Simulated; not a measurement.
## WC, first-principles data

WC:
```yaml
crystal:
  lattice:
    - [2.92181, 0.00000, 0.00000]
    - [-1.46091, 2.53036, 0.00000]
    - [0.00000, 0.00000, 2.84677]
  atoms:
    - { symbol: W, position: [0.00000, 0.00000, 0.00000] }
    - { symbol: C, position: [0.66667, 0.33333, 0.50000] }
```

Space group P-6m2 (No. 187); conventional cell a = b = 2.922 Å, c = 2.847 Å, α = β = 90.00°, γ = 120.00°.

Method: plane-wave PAW PBE. Geometry: relaxed at this level of theory. Other levels are named where they apply.

**Cell and energy**

```json
{
 "volume_per_atom": "10.52 Å³",
 "density": "15.45 g/cm³",
 "Formation energy from the elements (no fitted shifts)": "-0.15 eV/atom"
}
```

**Electronic structure**

```json
{
 "electronic_character": "metallic (no gap)",
 "Density of states at the Fermi level": "0.14 states/eV per atom (mean over ±0.08 eV)",
 "Gap with spin–orbit coupling": "none (metallic)"
}
```

**Mechanics**

```json
{
 "Bulk modulus (Birch–Murnaghan fit)": "381 GPa",
 "Pressure derivative B′": "4.3",
 "Elastic constants (relaxed ions, GPa)": "C11 = 700, C12 = 227, C13 = 170, C33 = 943, C44 = 300",
 "mechanical_stability": "stable (all eigenvalues of C positive)",
 "hill_bulk_and_shear_moduli": "385 and 282 GPa",
 "Young's modulus": "680 GPa",
 "Poisson's ratio": "0.21",
 "debye_temperature_from_the_elastic_constants": "641 K"
}
```

**Phonons**

```json
{
 "highest_zone_centre_frequency": "18.06 THz",
 "zone_centre_stability": "no imaginary mode at Γ"
}
```

**Charges**

```json
{
 "bader_charges": "W +1.42, C -1.42 e"
}
```

Measured values beside these (the calculation is for a static lattice, so differences also hold thermal and zero-point effects unless the basis says static lattice):

| quantity | measured | PBE | basis and source |
|---|---|---|---|
| ΔH_f (eV/atom) | -0.21 | -0.15 | room temperature; 298 K; as given in Amanda Wang, Ryan Kingsbury, Matthew McDermott et al., Scientific Reports (2021), doi:10.1038/s41598-021-94550-5 |

The cell was relaxed with PBE under the symmetry of its start. The run is not spin-polarised. As this level gives no gap, shear constants depend on the k-mesh and smearing (Fermi–Dirac, 0.1 eV here). As this level gives no gap, phonon frequencies hold no LO–TO term and depend on the k-mesh and smearing (Fermi–Dirac, 0.1 eV here). The references are the lowest solids computed at this level, not always the standard phases. Spin–orbit coupling is left out wherever it is not named.

Potentials: the later of the program's two PAW sets.
